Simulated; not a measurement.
According to the unnamed program at the HSE06 level (PAW), RbCl in the rock salt structure (Fm-3m) relaxes to a = 6.659 Å. Rb has 6 nearest neighbours from 3.33 Å (octahedral); Cl has 6 nearest neighbours from 3.33 Å (octahedral).

It is gapped at this level: 6.18 eV (direct). The valence maximum lies at Γ and the conduction minimum at Γ. Gap from HSE06 with spin–orbit coupling: 6.13 eV (at the special points and the edges found without it).

The bulk modulus is 15.0 GPa. Bader charges are Rb +0.86, Cl -0.86 e.

Measured, for comparison: gap (eV) 8.50 [temperature not stated; as given in arXiv:cond-mat/9809176] against 6.18 (6.13 with spin–orbit coupling); a (Å) 6.532 [0 K or low temperature; as given in Klaus Doll, Hermann Stoll, Physical review. B, Condensed matter (1998), arXiv:cond-mat/9801031] against 6.659; B₀ (GPa) 18.7 [0 K or low temperature; 4 K; as given in Klaus Doll, Hermann Stoll, Physical review. B, Condensed matter (1998), arXiv:cond-mat/9801031] against 15.0. The calculation is for a static lattice.

Symmetry was held in the HSE06 relaxation. The hybrid was solved on a coarse mesh, the path and, where they were found, the r²SCAN edge points; its band edges are the extreme levels among these. Scalar-relativistic: spin–orbit coupling is off unless named, which matters more the heavier the elements.

Potentials: the later of the program's two PAW sets.
